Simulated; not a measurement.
# Ladder of methods for the bulk modulus of rhombohedral A7 Sb

Reference value: 39.5 GPa (measured, copied from a table, unchecked, extrapolated to 0 K and zero-point effects removed; as tabulated in Lejaeghere et al. (2013), arXiv:1204.2733).

```tsv
level (code)	value (GPa)	cell (Å³/atom)
LDA	45.2	29.13
PBE	?	31.85
RPBE	18.6	33.41
PBE-D3(BJ)	?	29.73
PBE-D4	43.0	29.72
PBEsol-D3(BJ)	50.5	28.15
rVV10	30.7	33.05
r²SCAN	?	31.57
r²SCAN-D4	33.2	30.79
```

Problem. What belongs in the gaps?

Solution. 
- PBE, value (GPa): 29.8
- PBE-D3(BJ), value (GPa): 42.5
- r²SCAN, value (GPa): 27.8

Errors against the reference: LDA +14.4 %, PBE -25 %, RPBE -53 %, PBE-D3(BJ) +7.6 %, PBE-D4 +8.9 %, PBEsol-D3(BJ) +28 %, rVV10 -22 %, r²SCAN -30 %, r²SCAN-D4 -15.9 %.

Once the reference is moved by up to 10.0 % (a margin picked here for doubts on the reference and the settings) and values within 1.7 % count as equal, the nearest can be PBE-D3(BJ) (+7.6 %), PBE-D4 (+8.9 %) or r²SCAN-D4 (-15.9 %). Farthest off among them: RPBE (-53 %).

LDA: LDA has no dispersion term either, though it tends to give short spacings of layers, chains or molecules. PBE, RPBE, rVV10: for a layered or molecular solid the relaxed cell lies over 5 % above the published volume, where the minimum can be shallow. PBE, RPBE, r²SCAN: the cell comes from a level without a dispersion term, which matters for the spacing of layers, chains or molecules. Each level is taken at its own relaxed cell. Cutoffs differ between the levels. The program's density-functional and Hartree–Fock values are scalar-relativistic unless marked +SOC, with PAW data made under PBE.

Differences are worked out from the printed values.
